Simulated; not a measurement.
# NO+ (singlet): from Hartree-Fock to the top rungs at distance N1–O2 = 1.176 Å, 6-31G

How much of the correlation energy of NO+ (singlet) does each wave-function method recover here?

Program: an electronic-structure code, Gaussian basis. Level of theory: 6-31G, core rule «outside noble gas», up to 2 orbitals frozen. These are calculated values, not measurements.

Plan: UHF; CCSD(T) on RHF; CCSD(T) on UHF; BCCD(T) on RHF; CISD; CCSDT(Q) on RHF; CCSDT(Q) on UHF; CISDTQ; CCSDTQ on RHF; CCSDTQ on UHF; CASSCF and MRCISD+Q, 2 electrons in 2 orbitals; CASSCF and NEVPT2, 2 electrons in 2 orbitals; CASSCF and MRCISD+Q, 10 electrons in 8 orbitals; CASSCF and NEVPT2, 10 electrons in 8 orbitals; Full CI.

36 further runs of the same task are left out: 11 for a known fault of the program, 16 that didn't finish, 9 set aside as unsound or not needed. Runs told in other sessions of the task aren't counted.

### Step 1. The system

The geometry derives from a PBE0/def2-TZVP stationary point (not a proven minimum). One bond is set to the value named and the two fragments are kept rigid.

2 atoms, charge 1, spin multiplicity 1.

Atoms are counted from 1 here; the program's logs count them from 0.

Bond lengths: N1–O2 1.176 Å.

In the tables R marks a restricted determinant and U an unrestricted one; 'pair' is the active space of 2 electrons in 2 orbitals; 'valence' is the active space of 10 electrons in 8 orbitals; energies count from the table's Hartree-Fock row.

### Step 2. UHF

File in.yaml:

```yaml
crystal:
  periodic: [false, false, false]
  atoms:
    - {symbol: N, position_ang: [0.000000, 0.000000, 0.000000]}
    - {symbol: O, position_ang: [0.000000, 0.000000, 1.176000]}
basis:
  gaussian: {orbitals: 6-31G}
total_charge: 1
magnetization: {spin_polarized: true, initial_magnetization: 0}
hamiltonian: {xc: hf}
output: {orbitals: {seedname: orbitals}}
```

The run is started by

```sh
$ dft run in.yaml --threads 1 --pin off --events-out ev --progress --plain --max-ram 2393MiB
```

Output:

```text
Functional definition: HF
  name "HF"
  cite "Fock, Z. Phys. 61, 126 (1930) doi:10.1007/BF01340294"
  parent pbe
  exchange = exact_x
  correlation = 0
212 factors; integrals over basis functions are off by at most 8.5e-5 eV
mean field evaluation 1: about -3500.2650 eV, gradient 3.1e1 eV
mean field evaluation 2: about -3500.2879 eV, gradient 3.1e1 eV
mean field evaluation 4: about -3503.7248 eV, gradient 1.0e0 eV
mean field evaluation 8: about -3503.7314 eV, gradient 7.4e-4 eV
mean field evaluation 16: about -3504.2160 eV, gradient 8.7e-2 eV
mean field evaluation 32: about -3504.2161 eV, gradient 1.2e-4 eV
mean field -3504.21606013 eV, -128.7775649669 hartree, gradient 1.8e-5 eV, S^2 0.718954; 2 other end points of the search recorded, 0 dependent functions left out
reference -3504.21606013 eV, -128.7775649669 hartree; 7, 7 occupied and 11, 11 virtual orbitals, 212 factors
Total energy: -3504.21606013 eV, -128.7775649669 hartree
```

Run time: 0.09 s. Hardware: 1 thread of Arm Neoverse V2, shared host.

From the report: ⟨S²⟩ of the determinant 0.719 (pure singlet: 0.00). The determinant of HF (⟨S²⟩ 0.72) is far from a pure spin state, so its energy mixes those of several spin states; that is harmless only where they are near-degenerate.

The unrestricted solution breaks the spin symmetry, so the restricted determinant is unstable here.

### Step 3. CCSD(T) on RHF

Changes to in.yaml since step 2:

```diff
@@ -8,4 +8,3 @@
 total_charge: 1
-magnetization: {spin_polarized: true, initial_magnetization: 0}
-hamiltonian: {xc: hf}
-output: {orbitals: {seedname: orbitals}}
+magnetization: {spin_polarized: false}
+correlation: {method: ccsd_t, electrons: outside_noble_gas}
```

Launched as before.

Output, shortened:

```text
Functional definition: HF
  name "HF"
  cite "Fock, Z. Phys. 61, 126 (1930) doi:10.1007/BF01340294"
  parent pbe
[...]
212 factors; integrals over basis functions are off by at most 8.5e-5 eV
[...]
mean field -3503.73141850 eV, -128.7597547154 hartree, gradient 6.4e-6 eV, S^2 0.000000; 0 other end points of the search recorded, 0 dependent functions left out; unrestricted orbitals would lower it
2 core orbitals not correlated: weight in the atoms' cores, before any rotation towards them, 1.000 or more for the frozen orbitals, at most 0.000 for the correlated occupied ones
reference -3503.73141850 eV, -128.7597547154 hartree; 5, 5 occupied and 11, 11 virtual orbitals, 212 factors
second order -8.68988073 eV of doubles, -0.00000000 eV of singles
cycle   1  -6.66505811 eV  change     2.0e0 eV  update   1.8e-1
[...]
cycle  10  -7.64659422 eV  change   -9.3e-6 eV  update   1.4e-6
perturbative correction -0.39384331 eV, -0.0144734748 hartree
WARN: the results are in doubt because among natural orbitals full CI differs from the method by -0.104 eV
Total energy: -3511.77185603 eV, -129.0552353448 hartree
In doubt: among natural orbitals full CI differs from the method by -0.104 eV
```

Wall time 0.18 s (1 thread of Arm Neoverse V2, shared host).

From the report: correlation -8.0404 eV; T1 0.027; largest double amplitude 0.14. The program marks this result as in doubt; its last lines say why.

### Step 4. CCSD(T) on UHF

Changes to in.yaml since step 3:

```diff
@@ -8,3 +8,3 @@
 total_charge: 1
-magnetization: {spin_polarized: false}
+magnetization: {spin_polarized: true, initial_magnetization: 0}
 correlation: {method: ccsd_t, electrons: outside_noble_gas}
```

Launched as before.

Output, shortened:

```text
Functional definition: HF
  name "HF"
  cite "Fock, Z. Phys. 61, 126 (1930) doi:10.1007/BF01340294"
  parent pbe
[...]
212 factors; integrals over basis functions are off by at most 8.5e-5 eV
[...]
mean field -3504.21606013 eV, -128.7775649669 hartree, gradient 2.0e-6 eV, S^2 0.718954; 3 other end points of the search recorded, 0 dependent functions left out
determinant -3504.21606013 eV, -128.7775649669 hartree, with singles and doubles -3511.41465808 eV, -129.0421085620 hartree
determinant -3503.73141850 eV, -128.7597547154 hartree, with singles and doubles -3511.38078235 eV, -129.0408636520 hartree
determinant -3504.21606013 eV, -128.7775649669 hartree, with singles and doubles -3511.42765453 eV, -129.0425861729 hartree
determinant -3503.73141850 eV, -128.7597547154 hartree, with singles and doubles -3511.37800584 eV, -129.0407616170 hartree
2 core orbitals not correlated: weight in the atoms' cores, before any rotation towards them, 1.000 or more for the frozen orbitals, at most 0.000 for the correlated occupied ones
reference -3504.21606013 eV, -128.7775649669 hartree; 5, 5 occupied and 11, 11 virtual orbitals, 212 factors
second order -5.68365609 eV of doubles, -0.00000000 eV of singles
cycle   1  -7.21159065 eV  change    3.7e-6 eV  update   1.2e-6
perturbative correction -0.23132503 eV, -0.0085010381 hartree
WARN: the results are in doubt because among natural orbitals full CI differs from the method by -0.159 eV
Total energy: -3511.65897582 eV, -129.0510870734 hartree
In doubt: among natural orbitals full CI differs from the method by -0.159 eV
```

It took 0.45 s on 1 thread of Arm Neoverse V2, shared host.

From the report: ⟨S²⟩ of the determinant 0.719 (pure singlet: 0.00); correlation -7.4429 eV; T1 0.111; largest double amplitude 0.16. The determinant of CCSD(T) (⟨S²⟩ 0.72) is far from a pure spin state, so its energy mixes those of several spin states; high orders of coupled cluster remove much of that, low ones don't. Mind the lines of doubt at the end of the log.

### Step 5. BCCD(T) on RHF

Changes to in.yaml since step 4:

```diff
@@ -8,3 +8,3 @@
 total_charge: 1
-magnetization: {spin_polarized: true, initial_magnetization: 0}
-correlation: {method: ccsd_t, electrons: outside_noble_gas}
+magnetization: {spin_polarized: false}
+correlation: {method: bccd_t, electrons: outside_noble_gas}
```

Launched as before.

Output, shortened:

```text
Functional definition: HF
  name "HF"
  cite "Fock, Z. Phys. 61, 126 (1930) doi:10.1007/BF01340294"
  parent pbe
[...]
212 factors; integrals over basis functions are off by at most 8.5e-5 eV
[...]
mean field -3503.73141850 eV, -128.7597547154 hartree, gradient 6.4e-6 eV, S^2 0.000000; 0 other end points of the search recorded, 0 dependent functions left out; unrestricted orbitals would lower it
2 core orbitals not correlated: weight in the atoms' cores, before any rotation towards them, 1.000 or more for the frozen orbitals, at most 0.000 for the correlated occupied ones
reference -3503.73141850 eV, -128.7597547154 hartree; 5, 5 occupied and 11, 11 virtual orbitals, 212 factors
second order -8.68988073 eV of doubles, -0.00000000 eV of singles
cycle   1  -6.37278490 eV  change     2.3e0 eV  update   1.8e-1
[...]
cycle  10  -7.57694999 eV  change   -3.2e-7 eV  update   3.5e-6
perturbative correction -0.47362334 eV, -0.0174053368 hartree
WARN: the results are in doubt because among natural orbitals full CI differs from the method by -0.103 eV
Total energy: -3511.78199183 eV, -129.0556078284 hartree
In doubt: among natural orbitals full CI differs from the method by -0.103 eV
```

Run time: 0.21 s. Hardware: 1 thread of Arm Neoverse V2, shared host.

From the report: correlation -8.0506 eV; largest double amplitude 0.14. The program marks this result as in doubt; its last lines say why.

### Step 6. CISD

Changes to in.yaml since step 5:

```diff
@@ -8,3 +8,2 @@
 total_charge: 1
-magnetization: {spin_polarized: false}
-correlation: {method: bccd_t, electrons: outside_noble_gas}
+correlation: {active_space: {ras: {orbitals: [5, 0, 11], electrons: 10, max_holes: 2, max_particles: 2}, fixed_orbitals: true}}
```

The command is unchanged.

Output:

```text
Functional definition: HF
  name "HF"
  cite "Fock, Z. Phys. 61, 126 (1930) doi:10.1007/BF01340294"
  parent pbe
  exchange = exact_x
  correlation = 0
212 factors; integrals over basis functions are off by at most 8.5e-5 eV
mean field evaluation 1: about -3500.2650 eV, gradient 4.4e1 eV
mean field evaluation 2: about -3500.2879 eV, gradient 4.4e1 eV
mean field evaluation 4: about -3503.7248 eV, gradient 1.5e0 eV
mean field evaluation 8: about -3503.7314 eV, gradient 2.5e-5 eV
mean field -3503.73141850 eV, -128.7597547154 hartree, gradient 6.4e-6 eV, S^2 0.000000; 0 other end points of the search recorded, 0 dependent functions left out
reference -3503.73141850 eV, -128.7597547154 hartree; 7, 7 occupied and 11, 11 virtual orbitals, 212 factors
state -3510.76943900 eV, -129.0183971984 hartree
Total energy: -3510.76943900 eV, -129.0183971984 hartree
```

Run time: 0.24 s. Hardware: 1 thread of Arm Neoverse V2, shared host.

From the report: 1,206 determinants.

### Step 7. CCSDT(Q) on RHF

Changes to in.yaml since step 6:

```diff
@@ -8,2 +8,3 @@
 total_charge: 1
-correlation: {active_space: {ras: {orbitals: [5, 0, 11], electrons: 10, max_holes: 2, max_particles: 2}, fixed_orbitals: true}}
+magnetization: {spin_polarized: false}
+correlation: {method: ccsdt_q, electrons: outside_noble_gas}
```

The command is unchanged.

Output, shortened:

```text
Functional definition: HF
  name "HF"
  cite "Fock, Z. Phys. 61, 126 (1930) doi:10.1007/BF01340294"
  parent pbe
[...]
340 factors; integrals over basis functions are off by at most 2.4e-8 eV
[...]
mean field -3503.73145623 eV, -128.7597561018 hartree, gradient 6.4e-6 eV, S^2 0.000000; 0 other end points of the search recorded, 0 dependent functions left out; unrestricted orbitals would lower it
2 core orbitals not correlated: weight in the atoms' cores, before any rotation towards them, 1.000 or more for the frozen orbitals, at most 0.000 for the correlated occupied ones
reference -3503.73145623 eV, -128.7597561018 hartree; 5, 5 occupied and 11, 11 virtual orbitals, 340 factors
second order -8.68994964 eV of doubles, -0.00000000 eV of singles
cycle   1  -6.66509711 eV  change     2.0e0 eV  update   2.0e-1
[...]
cycle  15  -8.03918667 eV  change    7.1e-7 eV  update   8.7e-8
perturbative correction -0.08840572 eV, -0.0032488501 hartree
Total energy: -3511.85904862 eV, -129.0584396131 hartree
```

Wall time 0.51 s (1 thread of Arm Neoverse V2, shared host).

From the report: correlation -8.1276 eV; T1 0.022; largest double amplitude 0.15.

### Step 8. CCSDT(Q) on UHF

Changes to in.yaml since step 7:

```diff
@@ -8,3 +8,3 @@
 total_charge: 1
-magnetization: {spin_polarized: false}
+magnetization: {spin_polarized: true, initial_magnetization: 0}
 correlation: {method: ccsdt_q, electrons: outside_noble_gas}
```

The command is unchanged.

Output, shortened:

```text
Functional definition: HF
  name "HF"
  cite "Fock, Z. Phys. 61, 126 (1930) doi:10.1007/BF01340294"
  parent pbe
[...]
340 factors; integrals over basis functions are off by at most 2.4e-8 eV
[...]
mean field -3504.21610613 eV, -128.7775666574 hartree, gradient 2.0e-6 eV, S^2 0.718959; 3 other end points of the search recorded, 0 dependent functions left out
determinant -3504.21610613 eV, -128.7775666574 hartree, with singles and doubles -3511.41474406 eV, -129.0421117219 hartree
determinant -3503.73145623 eV, -128.7597561018 hartree, with singles and doubles -3511.38086392 eV, -129.0408666497 hartree
determinant -3504.21610613 eV, -128.7775666574 hartree, with singles and doubles -3511.42773887 eV, -129.0425892722 hartree
determinant -3503.73145623 eV, -128.7597561018 hartree, with singles and doubles -3511.37808863 eV, -129.0407646595 hartree
2 core orbitals not correlated: weight in the atoms' cores, before any rotation towards them, 1.000 or more for the frozen orbitals, at most 0.000 for the correlated occupied ones
reference -3504.21610613 eV, -128.7775666574 hartree; 5, 5 occupied and 11, 11 virtual orbitals, 340 factors
second order -5.68368948 eV of doubles, -0.00000000 eV of singles
cycle   1  -5.43073797 eV  change    2.5e-1 eV  update   1.6e-1
[...]
cycle  19  -7.55116018 eV  change    7.5e-8 eV  update   7.7e-8
perturbative correction -0.09752797 eV, -0.0035840867 hartree
Total energy: -3511.86479428 eV, -129.0586507623 hartree
```

Wall time 2.9 s (1 thread of Arm Neoverse V2, shared host).

From the report: ⟨S²⟩ of the determinant 0.719 (pure singlet: 0.00); correlation -7.6487 eV; T1 0.114; largest double amplitude 0.17. The determinant of CCSDT(Q) (⟨S²⟩ 0.72) is far from a pure spin state, so its energy mixes those of several spin states; high orders of coupled cluster remove much of that, low ones don't.

### Step 9. CISDTQ

File in.yaml:

```yaml
crystal:
  periodic: [false, false, false]
  atoms:
    - {symbol: N, position_ang: [0.000000, 0.000000, 0.000000]}
    - {symbol: O, position_ang: [0.000000, 0.000000, 1.176000]}
basis:
  gaussian: {orbitals: 6-31G}
total_charge: 1
correlation: {active_space: {ras: {orbitals: [5, 0, 11], electrons: 10, max_holes: 4, max_particles: 4}, fixed_orbitals: true}}
```

The command is unchanged.

Output:

```text
Functional definition: HF
  name "HF"
  cite "Fock, Z. Phys. 61, 126 (1930) doi:10.1007/BF01340294"
  parent pbe
  exchange = exact_x
  correlation = 0
212 factors; integrals over basis functions are off by at most 8.5e-5 eV
mean field evaluation 1: about -3500.2650 eV, gradient 4.4e1 eV
mean field evaluation 2: about -3500.2879 eV, gradient 4.4e1 eV
mean field evaluation 4: about -3503.7248 eV, gradient 1.5e0 eV
mean field evaluation 8: about -3503.7314 eV, gradient 2.5e-5 eV
mean field -3503.73141850 eV, -128.7597547154 hartree, gradient 6.4e-6 eV, S^2 0.000000; 0 other end points of the search recorded, 0 dependent functions left out
reference -3503.73141850 eV, -128.7597547154 hartree; 7, 7 occupied and 11, 11 virtual orbitals, 212 factors
state -3511.75800543 eV, -129.0547263446 hartree
Total energy: -3511.75800543 eV, -129.0547263446 hartree
```

Run time: 1.2 s. Hardware: 1 thread of Arm Neoverse V2, shared host.

From the report: 139,540 determinants.

### Step 10. CCSDTQ on RHF

Changes to in.yaml since step 9:

```diff
@@ -8,2 +8,3 @@
 total_charge: 1
-correlation: {active_space: {ras: {orbitals: [5, 0, 11], electrons: 10, max_holes: 4, max_particles: 4}, fixed_orbitals: true}}
+magnetization: {spin_polarized: false}
+correlation: {method: ccsdtq, electrons: outside_noble_gas}
```

Launched as before.

Output, shortened:

```text
Functional definition: HF
  name "HF"
  cite "Fock, Z. Phys. 61, 126 (1930) doi:10.1007/BF01340294"
  parent pbe
[...]
340 factors; integrals over basis functions are off by at most 2.4e-8 eV
[...]
mean field -3503.73145623 eV, -128.7597561018 hartree, gradient 6.4e-6 eV, S^2 0.000000; 0 other end points of the search recorded, 0 dependent functions left out; unrestricted orbitals would lower it
2 core orbitals not correlated: weight in the atoms' cores, before any rotation towards them, 1.000 or more for the frozen orbitals, at most 0.000 for the correlated occupied ones
reference -3503.73145623 eV, -128.7597561018 hartree; 5, 5 occupied and 11, 11 virtual orbitals, 340 factors
second order -8.68994964 eV of doubles, -0.00000000 eV of singles
cycle   1  -6.66509450 eV  change     2.0e0 eV  update   2.0e-1
[...]
cycle  15  -8.10686113 eV  change   -7.0e-7 eV  update   4.0e-7
Total energy: -3511.83831735 eV, -129.0576777533 hartree
```

Run time: 4 s. Hardware: 1 thread of Arm Neoverse V2, shared host.

From the report: correlation -8.1069 eV; T1 0.022; largest double amplitude 0.15.

### Step 11. CCSDTQ on UHF

Changes to in.yaml since step 10:

```diff
@@ -8,3 +8,3 @@
 total_charge: 1
-magnetization: {spin_polarized: false}
+magnetization: {spin_polarized: true, initial_magnetization: 0}
 correlation: {method: ccsdtq, electrons: outside_noble_gas}
```

Launched as before.

Output, shortened:

```text
Functional definition: HF
  name "HF"
  cite "Fock, Z. Phys. 61, 126 (1930) doi:10.1007/BF01340294"
  parent pbe
[...]
340 factors; integrals over basis functions are off by at most 2.4e-8 eV
[...]
mean field -3504.21610613 eV, -128.7775666574 hartree, gradient 2.0e-6 eV, S^2 0.718959; 3 other end points of the search recorded, 0 dependent functions left out
determinant -3504.21610613 eV, -128.7775666574 hartree, with singles and doubles -3511.41474406 eV, -129.0421117219 hartree
determinant -3503.73145623 eV, -128.7597561018 hartree, with singles and doubles -3511.38086392 eV, -129.0408666497 hartree
determinant -3504.21610613 eV, -128.7775666574 hartree, with singles and doubles -3511.42773887 eV, -129.0425892722 hartree
determinant -3503.73145623 eV, -128.7597561018 hartree, with singles and doubles -3511.37808863 eV, -129.0407646595 hartree
2 core orbitals not correlated: weight in the atoms' cores, before any rotation towards them, 1.000 or more for the frozen orbitals, at most 0.000 for the correlated occupied ones
reference -3504.21610613 eV, -128.7775666574 hartree; 5, 5 occupied and 11, 11 virtual orbitals, 340 factors
second order -5.68368948 eV of doubles, -0.00000000 eV of singles
cycle   1  -5.43073797 eV  change    2.5e-1 eV  update   1.6e-1
[...]
cycle  21  -7.62263556 eV  change   -8.8e-7 eV  update   1.3e-7
Total energy: -3511.83874170 eV, -129.0576933475 hartree
```

Wall time 32 s (1 thread of Arm Neoverse V2, shared host); peak memory 0.37 GiB.

From the report: ⟨S²⟩ of the determinant 0.719 (pure singlet: 0.00); correlation -7.6226 eV; T1 0.115; largest double amplitude 0.17. The determinant of CCSDTQ (⟨S²⟩ 0.72) is far from a pure spin state, so its energy mixes those of several spin states; high orders of coupled cluster remove much of that, low ones don't.

### Step 12. CASSCF and MRCISD+Q, 2 electrons in 2 orbitals

Changes to in.yaml since step 11:

```diff
@@ -8,3 +8,2 @@
 total_charge: 1
-magnetization: {spin_polarized: true, initial_magnetization: 0}
-correlation: {method: ccsdtq, electrons: outside_noble_gas}
+correlation: {method: fic_mrcisd_q, electrons: outside_noble_gas, active_space: {window: {electrons: 2, orbitals: 2}}}
```

Same command.

Output, shortened:

```text
Functional definition: HF
  name "HF"
  cite "Fock, Z. Phys. 61, 126 (1930) doi:10.1007/BF01340294"
  parent pbe
[...]
212 factors; integrals over basis functions are off by at most 8.5e-5 eV
[...]
mean field -3503.73141850 eV, -128.7597547154 hartree, gradient 6.4e-6 eV, S^2 0.000000; 0 other end points of the search recorded, 0 dependent functions left out; unrestricted orbitals would lower it
reference -3503.73141850 eV, -128.7597547154 hartree; 7, 7 occupied and 11, 11 virtual orbitals, 212 factors
state -3505.26812292 eV, -128.8162275613 hartree
contracted CI cycle   1: correlation 0.00000000 eV, 0.0000000000 hartree, residual 2.17e1 eV
contracted CI cycle   2: correlation -5.18253954 eV, -0.1904548153 hartree, residual 5.09e0 eV
contracted CI cycle   3: correlation -5.61915410 eV, -0.2065001045 hartree, residual 1.72e0 eV
contracted CI cycle   4: correlation -5.67024221 eV, -0.2083775578 hartree, residual 5.62e-1 eV
contracted CI cycle   5: correlation -5.67561918 eV, -0.2085751579 hartree, residual 2.01e-1 eV
contracted CI cycle   6: correlation -5.67623824 eV, -0.2085979078 hartree, residual 5.97e-2 eV
contracted CI cycle   7: correlation -5.67629184 eV, -0.2085998775 hartree, residual 1.56e-2 eV
contracted CI cycle   8: correlation -5.67629583 eV, -0.2086000242 hartree, residual 3.92e-3 eV
contracted CI cycle   9: correlation -5.67629611 eV, -0.2086000344 hartree, residual 1.43e-3 eV
contracted CI cycle  10: correlation -5.67629615 eV, -0.2086000360 hartree, residual 6.54e-4 eV
state -3505.26812292 eV, -128.8162275613 hartree; corrected -3511.48999935 eV, -129.0448773029 hartree
Total energy: -3511.48999935 eV, -129.0448773029 hartree
```

Wall time 0.24 s (1 thread of Arm Neoverse V2, shared host).

From the report: 4 determinants; active occupations 1.86, 0.14.

### Step 13. CASSCF and NEVPT2, 2 electrons in 2 orbitals

Changes to in.yaml since step 12:

```diff
@@ -8,2 +8,2 @@
 total_charge: 1
-correlation: {method: fic_mrcisd_q, electrons: outside_noble_gas, active_space: {window: {electrons: 2, orbitals: 2}}}
+correlation: {method: sc_nevpt2, electrons: outside_noble_gas, active_space: {window: {electrons: 2, orbitals: 2}}}
```

The command is unchanged.

Output:

```text
Functional definition: HF
  name "HF"
  cite "Fock, Z. Phys. 61, 126 (1930) doi:10.1007/BF01340294"
  parent pbe
  exchange = exact_x
  correlation = 0
212 factors; integrals over basis functions are off by at most 8.5e-5 eV
mean field evaluation 1: about -3500.2650 eV, gradient 4.4e1 eV
mean field evaluation 2: about -3500.2879 eV, gradient 4.4e1 eV
mean field evaluation 4: about -3503.7248 eV, gradient 1.5e0 eV
mean field evaluation 8: about -3503.7314 eV, gradient 2.5e-5 eV
mean field -3503.73141850 eV, -128.7597547154 hartree, gradient 6.4e-6 eV, S^2 0.000000; 0 other end points of the search recorded, 0 dependent functions left out; unrestricted orbitals would lower it
reference -3503.73141850 eV, -128.7597547154 hartree; 7, 7 occupied and 11, 11 virtual orbitals, 212 factors
state -3505.26812292 eV, -128.8162275613 hartree
state -3505.26812292 eV, -128.8162275613 hartree; corrected -3511.52751290 eV, -129.0462559002 hartree
Total energy: -3511.52751290 eV, -129.0462559002 hartree
```

Wall time 0.12 s (1 thread of Arm Neoverse V2, shared host).

From the report: 4 determinants; active occupations 1.86, 0.14.

(Part 1 of 2 ends here.)
